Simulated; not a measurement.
# SiN (doublet): one geometry, many settings at distance Si1–N2 = 3.370 Å, part 2 of 2

Gaussian basis; the settings change from run to run.

## Step 7: MRCISD+Q(5,7)/cc-pVDZ

in.yaml

```yaml
crystal:
  periodic: [false, false, false]
  atoms:
    - {symbol: Si, position_ang: [0.000000, 0.000000, 0.000000]}
    - {symbol: N, position_ang: [0.000000, 0.000000, 3.370000]}
basis:
  gaussian: {orbitals: cc-pVDZ}
magnetization: {spin_polarized: false, initial_magnetization: 1}
correlation: {method: fic_mrcisd_q, electrons: valence, active_space: {window: {electrons: 5, orbitals: 7}}}
```

Command:

```bash
$ dft run in.yaml --threads 1 --pin off --events-out ev --progress --plain --max-ram 2393MiB
```

What it wrote (excerpt; [...] marks lines left out):

```text
Functional definition: HF
  name "HF"
  cite "Fock, Z. Phys. 61, 126 (1930) doi:10.1007/BF01340294"
  parent pbe
[...]
323 factors; integrals over basis functions are off by at most 6.6e-4 eV
[...]
mean field -9334.74644326 eV, -343.0456044713 hartree, gradient 8.2e-7 eV, S^2 0.750000; 25 other end points of the search recorded, 0 dependent functions left out
reference -9334.74644326 eV, -343.0456044713 hartree; 11, 10 occupied and 21, 22 virtual orbitals, 323 factors
state -9340.05923038 eV, -343.2408457970 hartree
contracted CI cycle   1: correlation 0.00000000 eV, 0.0000000000 hartree, residual 1.58e1 eV
contracted CI cycle   2: correlation -3.90969078 eV, -0.1436784862 hartree, residual 1.74e0 eV
contracted CI cycle   3: correlation -3.97747926 eV, -0.1461696667 hartree, residual 4.93e-1 eV
contracted CI cycle   4: correlation -3.98247747 eV, -0.1463533475 hartree, residual 1.74e-1 eV
contracted CI cycle   5: correlation -3.98305967 eV, -0.1463747431 hartree, residual 4.78e-2 eV
contracted CI cycle   6: correlation -3.98309998 eV, -0.1463762244 hartree, residual 1.42e-2 eV
contracted CI cycle   7: correlation -3.98310360 eV, -0.1463763573 hartree, residual 4.28e-3 eV
contracted CI cycle   8: correlation -3.98310399 eV, -0.1463763717 hartree, residual 1.61e-3 eV
contracted CI cycle   9: correlation -3.98310404 eV, -0.1463763738 hartree, residual 6.74e-4 eV
state -9340.05923038 eV, -343.2408457970 hartree; corrected -9344.38559276 eV, -343.3998366818 hartree
Total energy: -9344.38559276 eV, -343.3998366818 hartree
```

Wall time 7.5 s (1 thread of Arm Neoverse V2, shared host).

From the report: 186 determinants; active occupations 1.28, 1.07, 1.00, 0.93, 0.72, 0.00, 0.00.

## Step 8: CISD/cc-pVTZ-DK

in.yaml

```yaml
crystal:
  periodic: [false, false, false]
  atoms:
    - {symbol: Si, position_ang: [0.000000, 0.000000, 0.000000]}
    - {symbol: N, position_ang: [0.000000, 0.000000, 3.370000]}
basis:
  gaussian: {orbitals: cc-pVTZ-DK}
magnetization: {spin_polarized: false, initial_magnetization: 1}
correlation: {active_space: {ras: {orbitals: [4, 1, 53], electrons: 9, max_holes: 2, max_particles: 2}, fixed_orbitals: true}}
scf: {lower_state_search: light}
```

The command is unchanged.

What it wrote (excerpt; [...] marks lines left out):

```text
Functional definition: HF
  name "HF"
  cite "Fock, Z. Phys. 61, 126 (1930) doi:10.1007/BF01340294"
  parent pbe
[...]
379 factors; integrals over basis functions are off by at most 7.8e-4 eV
[...]
mean field -9352.46940309 eV, -343.6969112322 hartree, gradient 8.0e-7 eV, S^2 0.750000; 26 other end points of the search recorded, 0 dependent functions left out
reference -9352.46940309 eV, -343.6969112322 hartree; 11, 10 occupied and 53, 54 virtual orbitals, 379 factors
state -9358.51202727 eV, -343.9189735751 hartree
Total energy: -9358.51202727 eV, -343.9189735751 hartree
Relativity: scalar
```

It took 6.5 s on 1 thread of Arm Neoverse V2, shared host.

From the report: 31,730 determinants.

## Step 9: CCSDT(Q)/B on UHF/6-31G

in.yaml

```yaml
crystal:
  periodic: [false, false, false]
  atoms:
    - {symbol: Si, position_ang: [0.000000, 0.000000, 0.000000]}
    - {symbol: N, position_ang: [0.000000, 0.000000, 3.370000]}
basis:
  gaussian: {orbitals: 6-31G}
magnetization: {spin_polarized: true, initial_magnetization: 1}
correlation: {method: ccsdt_q_b, electrons: outside_noble_gas}
```

The command is unchanged.

What it wrote (excerpt; [...] marks lines left out):

```text
Functional definition: HF
  name "HF"
  cite "Fock, Z. Phys. 61, 126 (1930) doi:10.1007/BF01340294"
  parent pbe
[...]
443 factors; integrals over basis functions are off by at most 4.6e-8 eV
[...]
mean field -9339.31600460 eV, -343.2135327532 hartree, gradient 1.4e-6 eV, S^2 2.751643; 20 other end points of the search recorded, 0 dependent functions left out
determinant -9339.31600460 eV, -343.2135327532 hartree, with singles and doubles -9340.90406603 eV, -343.2718929346 hartree
determinant -9339.28868096 eV, -343.2125286280 hartree, with singles and doubles -9340.90635079 eV, -343.2719768976 hartree
determinant -9337.35396941 eV, -343.1414292901 hartree, with singles and doubles -9339.78237707 eV, -343.2306716255 hartree
determinant -9337.31351883 eV, -343.1399427587 hartree, with singles and doubles -9340.09139077 eV, -343.2420276693 hartree
[...]
determinant -9336.78889328 eV, -343.1206631252 hartree, with no singles and doubles
determinant -9336.76450921 eV, -343.1197670271 hartree, with singles and doubles -9340.48281210 eV, -343.2564121378 hartree
determinant -9336.60898683 eV, -343.1140516851 hartree, with no singles and doubles
determinant -9336.59786326 eV, -343.1136429014 hartree, with no singles and doubles
determinant -9336.58193198 eV, -343.1130574378 hartree, with no singles and doubles
6 core orbitals not correlated: weight in the atoms' cores, before any rotation towards them, 1.000 or more for the frozen orbitals, at most 0.000 for the correlated occupied ones
reference -9339.28868096 eV, -343.2125286280 hartree; 5, 4 occupied and 11, 12 virtual orbitals, 443 factors
second order -1.15678020 eV of doubles, -0.00000000 eV of singles
cycle   1  -1.44800182 eV  change   -2.9e-1 eV  update   5.0e-2
[...]
cycle  83  -1.67187804 eV  change   -5.4e-7 eV  update   3.2e-7
perturbative correction -0.00293197 eV, -0.0001077480 hartree
Total energy: -9340.96349097 eV, -343.2740767607 hartree
```

Wall time 13 s (1 thread of Arm Neoverse V2, shared host).

From the report: ⟨S²⟩ of the determinant 2.719 (pure doublet: 0.75); correlation -1.6748 eV; T1 0.029; largest double amplitude 0.24. The determinant is far from a pure spin state, so its energy mixes those of several spin states (harmless only where they are near-degenerate, as at dissociation).

## Step 10: The runs in one table

Where basis and cores are those of an earlier FCI/6-31G run (-9340.9721 eV), and the state is the same kind, the miss against it is given. † marks a result that the program doubts.

```tsv
level	correlated	functions	energy (eV)	from FCI (meV)	time
BCCD on UHF/6-31G	outside noble gas	22	-9340.9026	69.5	7.5 s
NEVPT4(SD)(3,7)/6-31G (lowest root of an average) †	outside noble gas	22	-9339.7112		10 s
MRCISD+Q(relaxed)(1,9)/6-31G †	all	22	-9338.4453		40 s
NEVPT4(SD)(3,7)/6-31G (beside a point charge) †	all	22	-9338.4624		4.5 s
MP2 on ROHF/6-31G †	outside noble gas	22	-9336.0296	4942.4	0.63 s
MRCISD+Q(5,7)/cc-pVDZ	valence	32	-9344.3856		7.5 s
CISD/cc-pVTZ-DK	valence	64	-9358.5120		6.5 s
CCSDT(Q)/B on UHF/6-31G	outside noble gas	22	-9340.9635	8.6	13 s
```

## Step 11: Summary of results

What follows sums up all 2 parts.

| quantity | value |
| --- | --- |
| runs | 8 |
| quickest | MP2 on ROHF/6-31G †, 0.63 s |
| slowest | MRCISD+Q(relaxed)(1,9)/6-31G †, 40 s |

Total energies in different bases, with other cores or another treatment of relativity can't be set against each other. MRCISD+Q(relaxed)(1,9)/6-31G † took 63 times as long as MP2 on ROHF/6-31G †; the jobs differ in more than the method. Among the correlated runs with a miss given, it spans +9 to +4942 meV.
